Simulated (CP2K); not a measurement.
# C2H3F (SMILES C=CF): r2SCAN/TZV2P-MOLOPT-SCAN-GTH (core potential)

Aim: a single-point energy of C2H3F. 

The calculation is run with CP2K 2026.2.

1 further run of the same task is left out (set aside as unsound or not needed).

**Measured values to compare with.**

NIST CCCBDB quotes, for the gas: dipole moment 1.43 D.

How close the calculation comes is told below.

## Step 1: The structure to begin with

C2H3F has 6 atoms, charge 0, and is taken as a singlet. SMILES: `C=CF`. The shape is that of a PBE0-D4/def2-TZVP optimisation.

Bond lengths: C1–C2 1.316 Å, C2–F3 1.336 Å, C1–H4 1.082 Å, C1–H5 1.081 Å, C2–H6 1.084 Å. Angles: C1–C2–F3 122.3°, C1–C2–H6 125.7°, F3–C2–H6 112.0°, C2–C1–H4 121.6°, C2–C1–H5 119.2°, H4–C1–H5 119.2°.

## Step 2: A single-point energy at r2SCAN/TZV2P-MOLOPT-SCAN-GTH (core potential)

File gas.inp:

```
&GLOBAL
 PROJECT_NAME gas
 RUN_TYPE ENERGY
 PRINT_LEVEL MEDIUM
&END GLOBAL

&FORCE_EVAL
 METHOD Quickstep
 &DFT
  BASIS_SET_FILE_NAME BASIS_MOLOPT_UZH
  POTENTIAL_FILE_NAME POTENTIAL_UZH
  &QS
   METHOD GPW
   EPS_DEFAULT 1.0E-10
  &END QS
  &MGRID
   CUTOFF 550
   REL_CUTOFF 50
   NGRIDS 4
  &END MGRID
  &POISSON
   PERIODIC NONE
   POISSON_SOLVER MULTIPOLE
  &END POISSON
  &SCF
   SCF_GUESS ATOMIC
   EPS_SCF 1.0E-06
   MAX_SCF 150
   ADDED_MOS 10
   &DIAGONALIZATION
    ALGORITHM STANDARD
   &END DIAGONALIZATION
   &MIXING
    METHOD BROYDEN_MIXING
    ALPHA 0.4
    NBUFFER 8
   &END MIXING
  &END SCF
  &XC
   &XC_FUNCTIONAL
    &MGGA_X_R2SCAN
    &END MGGA_X_R2SCAN
    &MGGA_C_R2SCAN
    &END MGGA_C_R2SCAN
   &END XC_FUNCTIONAL
  &END XC
  &PRINT
   &MOMENTS
    PERIODIC F
    REFERENCE COM
    MAX_MOMENT 1
   &END MOMENTS
   &MO ON
    ENERGIES T
    OCCUPATION_NUMBERS T
    NDIGITS 6
    &EACH
     QS_SCF 0
    &END EACH
    ADD_LAST NUMERIC
   &END MO
   &HIRSHFELD OFF
   &END HIRSHFELD
  &END PRINT
 &END DFT
 &SUBSYS
  &CELL
   ABC 9.1 9.2 8.6
   PERIODIC NONE
  &END CELL
  &COORD
   SCALED T
   C    0.44095604   0.51582065   0.44973837
   C    0.55372527   0.50574457   0.54501744
   F    0.60605495   0.37790761   0.59372674
   H    0.38516484   0.42020109   0.40627326
   H    0.40315385   0.62209239   0.41405233
   H    0.61483516   0.59636413   0.59316860
  &END COORD
  &KIND C
   BASIS_SET TZV2P-MOLOPT-SCAN-GTH-q4
   POTENTIAL GTH-SCAN-q4
  &END KIND
  &KIND F
   BASIS_SET TZV2P-MOLOPT-SCAN-GTH-q7
   POTENTIAL GTH-SCAN-q7
  &END KIND
  &KIND H
   BASIS_SET TZV2P-MOLOPT-SCAN-GTH-q1
   POTENTIAL GTH-SCAN-q1
  &END KIND
 &END SUBSYS
&END FORCE_EVAL
```

Run with:

```console
$ OMP_NUM_THREADS=1 cp2k.psmp gas.inp > gas.out
```

The log of the run:

```text
CP2K| version string:                                       CP2K version 2026.2
 CP2K| Input file name                                                   gas.inp

 GLOBAL| Basis set file name                                    BASIS_MOLOPT_UZH
 GLOBAL| Potential file name                                       POTENTIAL_UZH
 GLOBAL| Coordinate file name                                      __STD_INPUT__
 GLOBAL| Method name                                                        CP2K
 GLOBAL| Project name                                                        gas
 GLOBAL| Run type                                                         ENERGY
 GLOBAL| FFT library                                                       FFTW3
 GLOBAL| Diagonalization library                                       ScaLAPACK
 GLOBAL| Global print level                                               MEDIUM
 GLOBAL| Total number of message passing processes                             1
 GLOBAL| Number of threads for this process                                    1
 GLOBAL| CPU model name                          Intel(R) Xeon(R) Platinum 8488C

 CELL| Volume [angstrom^3]:                                           719.992000
 CELL| Vector a [angstrom]:       9.100     0.000     0.000   |a| =     9.100000
 CELL| Vector b [angstrom]:       0.000     9.200     0.000   |b| =     9.200000
 CELL| Vector c [angstrom]:       0.000     0.000     8.600   |c| =     8.600000
 CELL| Angle (b,c), alpha [degree]:                                    90.000000
 CELL| Angle (a,c), beta  [degree]:                                    90.000000
 CELL| Angle (a,b), gamma [degree]:                                    90.000000
 CELL| Numerically orthorhombic:                                             YES
 CELL| Periodicity                                                          NONE

 GENERATE|  Preliminary Number of Bonds generated:                             0
 GENERATE|  Achieved consistency in connectivity generation.

 PW_GRID| Information for grid number                                          1
 PW_GRID| Cutoff [a.u.]                                                     37.6
 PW_GRID| spherical cutoff:                                                   NO
 PW_GRID|   Bounds   1              0      49                Points:          50
 PW_GRID|   Bounds   2              0      49                Points:          50
 PW_GRID|   Bounds   3              0      49                Points:          50
 PW_GRID| Volume element (a.u.^3)  0.3887E-01     Volume (a.u.^3)      4858.7469
 PW_GRID| Grid span                                                    HALFSPACE

 DFT| Spin restricted Kohn-Sham (RKS) calculation                            RKS
 DFT| Multiplicity                                                             1
 DFT| Number of spin states                                                    1
 DFT| Charge                                                                   0
 DFT| Self-interaction correction (SIC)                                       NO
 DFT| Cutoffs: density                                              1.000000E-10
 DFT|          gradient                                             1.000000E-10
 DFT|          tau                                                  1.000000E-10
 DFT|          cutoff_smoothing_range                               0.000000E+00
 DFT| XC density smoothing                                                  NONE
 DFT| XC derivatives                                                          PW

 FUNCTIONAL| MGGA_X_R2SCAN:
 FUNCTIONAL| {scale=1.000, spin-unpolarized}
 FUNCTIONAL| MGGA_C_R2SCAN:
 FUNCTIONAL| {scale=1.000, spin-unpolarized}

 QS| Method:                                                                 GPW
 QS| Density plane wave grid type                        NON-SPHERICAL FULLSPACE
 QS| Number of grid levels:                                                    4
 QS| Density cutoff [a.u.]:                                                275.0
 QS| Multi grid cutoff [a.u.]: 1) grid level                               275.0
 QS|                           2) grid level                                91.7
 QS|                           3) grid level                                30.6
 QS|                           4) grid level                                10.2
 QS| Grid level progression factor:                                          3.0
 QS| Relative density cutoff [a.u.]:                                        25.0
 QS| Interaction thresholds: eps_pgf_orb:                                1.0E-05
 QS|                         eps_filter_matrix:                          0.0E+00
 QS|                         eps_core_charge:                            1.0E-12
 QS|                         eps_rho_gspace:                             1.0E-10
 QS|                         eps_rho_rspace:                             1.0E-10
 QS|                         eps_gvg_rspace:                             1.0E-05
 QS|                         eps_ppl:                                    1.0E-02
 QS|                         eps_ppnl:                                   1.0E-07

 ATOMIC KIND INFORMATION

  1. Atomic kind: C                                     Number of atoms:       2

     Orbital Basis Set                                  TZV2P-MOLOPT-SCAN-GTH-q4

[... 133 lines left out ...]
  Step     Update method      Time    Convergence         Total energy    Change
[... 1 line left out ...]
  Decoupling Energy:                                               0.0000055111
[... 1 line left out ...]
  Decoupling Energy:                                               0.0000085942
[... 1 line left out ...]
  Decoupling Energy:                                               0.0000232170
[... 1 line left out ...]
  Decoupling Energy:                                               0.0000408542
[... 1 line left out ...]
  Decoupling Energy:                                               0.0000571719
[... 1 line left out ...]
  Decoupling Energy:                                               0.0000685877
[... 1 line left out ...]
  Decoupling Energy:                                               0.0000802736
[... 1 line left out ...]
  Decoupling Energy:                                               0.0000839639
[... 1 line left out ...]
  Decoupling Energy:                                               0.0000857167
[... 1 line left out ...]
  Decoupling Energy:                                               0.0000859474
[... 1 line left out ...]
  Decoupling Energy:                                               0.0000860633
[... 1 line left out ...]
  Decoupling Energy:                                               0.0000861210
[... 1 line left out ...]
  Decoupling Energy:                                               0.0000861481
[... 1 line left out ...]
  Decoupling Energy:                                               0.0000861671
[... 1 line left out ...]
  Decoupling Energy:                                               0.0000861692
[... 1 line left out ...]
  Decoupling Energy:                                               0.0000861738
[... 1 line left out ...]
  Decoupling Energy:                                               0.0000861759
[... 1 line left out ...]
  Decoupling Energy:                                               0.0000861763
[... 1 line left out ...]
  Decoupling Energy:                                               0.0000861761
[... 1 line left out ...]
  Decoupling Energy:                                               0.0000861756
[... 1 line left out ...]
  Decoupling Energy:                                               0.0000861754
[... 1 line left out ...]
  Decoupling Energy:                                               0.0000861753
[... 1 line left out ...]
  Decoupling Energy:                                               0.0000861752
[... 1 line left out ...]
  Decoupling Energy:                                               0.0000861752
[... 2 lines left out ...]
  *** SCF run converged in    24 steps ***

  Electronic density on regular grids:        -17.9999999999        0.0000000001
  Core density on regular grids:               17.9999999990       -0.0000000010
  Total charge density on r-space grids:       -0.0000000009
  Total charge density g-space grids:          -0.0000000009

  Overlap energy of the core charge distribution:               0.00000192504765
  Self energy of the core charge distribution:                -95.91530376948445
  Core Hamiltonian energy:                                     27.90139836248222
  Hartree energy:                                              39.85937268654391
  Exchange-correlation energy:                                 -9.16758933968115

  Total energy:                                               -37.32212013509181

 MO| EIGENVALUES AND OCCUPATION NUMBERS
 MO|
 MO|  Index      Eigenvalue [a.u.]        Eigenvalue [eV]             Occupation
 MO|      1              -1.194736             -32.510429               2.000000
 MO|      2              -0.741351             -20.173191               2.000000
 MO|      3              -0.578913             -15.753012               2.000000
[... 15 lines of this table left out ...]
 MO|     19               0.293687               7.991619               0.000000
 MO| Sum:                                                              18.000000
 MO| E(Fermi):           -0.247093 a.u.         -6.723754 eV
 MO| Band gap:            0.227335 a.u.          6.186097 eV

 !-----------------------------------------------------------------------------!
                     Mulliken Population Analysis

 #  Atom  Element  Kind  Atomic population                           Net charge
       1     C        1          4.137657                             -0.137657
       2     C        1          3.823213                              0.176787
       3     F        2          7.225681                             -0.225681
       4     H        3          0.919099                              0.080901
       5     H        3          0.937583                              0.062417
       6     H        3          0.956767                              0.043233
 # Total charge                             18.000000                 -0.000000

 !-----------------------------------------------------------------------------!

 ELECTRIC/MAGNETIC MOMENTS
  Reference Point [Bohr]              9.29045912      7.96747515      8.70131946
  Charges
    Electronic=    -18.00000000    Core=    18.00000000    Total=    -0.00000000
  Dipoles are based on the traditional operator.
  Dipole moment [Debye]
    X= -0.3896103E+00 Y=  0.1156426E+01 Z= -0.3530582E+00  Total=      1.2703417

 ENERGY| Total FORCE_EVAL ( QS ) energy [hartree]            -37.322120135091808

 MEMORY| Estimated peak process memory [MiB]                                1749

 -------------------------------------------------------------------------------
 ----                             MULTIGRID INFO                            ----
 -------------------------------------------------------------------------------
 count for grid        1:          29637          cutoff [a.u.]          275.00
 count for grid        2:          14639          cutoff [a.u.]           91.67
 count for grid        3:          11837          cutoff [a.u.]           30.56
 count for grid        4:           2457          cutoff [a.u.]           10.19
 total gridlevel count  :          58570

 -------------------------------------------------------------------------------
 -                                                                             -
 -                                T I M I N G                                  -
 -                                                                             -
 -------------------------------------------------------------------------------
 SUBROUTINE                       CALLS  ASD         SELF TIME        TOTAL TIME
                                MAXIMUM       AVERAGE  MAXIMUM  AVERAGE  MAXIMUM
 CP2K                                 1  1.0    0.156    0.156   83.582   83.582
 qs_energies                          1  2.0    0.000    0.000   82.717   82.717
 scf_env_do_scf                       1  3.0    0.000    0.000   81.436   81.436
 scf_env_do_scf_inner_loop           24  4.0    0.003    0.003   81.436   81.436
 qs_ks_update_qs_env                 24  5.0    0.000    0.000   54.749   54.749
 rebuild_ks_matrix                   24  6.0    0.000    0.000   54.746   54.746
 qs_ks_build_kohn_sham_matrix        24  7.0    0.005    0.005   54.746   54.746
 fft_wrap_pw1pw2                    658  9.8    0.016    0.016   41.897   41.897
 fft_wrap_pw1pw2_280                364 11.1    4.925    4.925   40.663   40.663
 qs_vxc_create                       24  8.0    0.001    0.001   39.264   39.264
 xc_vxc_pw_create                    24  9.0    0.403    0.403   39.263   39.263
 xc_rho_set_and_dset_create          24 10.0    0.368    0.368   25.059   25.059
 fft3d_s                            659 11.8   19.555   19.555   19.573   19.573
 xc_pw_derive                       144 11.0    0.003    0.003   18.833   18.833
 xc_functional_eval                  48 11.0    0.001    0.001   16.273   16.273
 -------------------------------------------------------------------------------

 -------------------------------------------------------------------------------
```

It took 85 s on 1 thread of Intel Xeon Platinum 8488C (Sapphire Rapids), shared host; peak memory 1.7 GiB.

## Step 3: Summary of results

At r2SCAN/TZV2P-MOLOPT-SCAN-GTH (core potential):

```
     quantity         value
 total energy  -37.32212 Eh
dipole moment        1.27 D
  HOMO energy      -6.72 eV
  LUMO energy      -0.54 eV
HOMO–LUMO gap       6.19 eV
```

**Reading.** Experiment gives 1.43 D for the dipole moment (NIST CCCBDB), so the computed value is 0.16 D (11 %) too low.
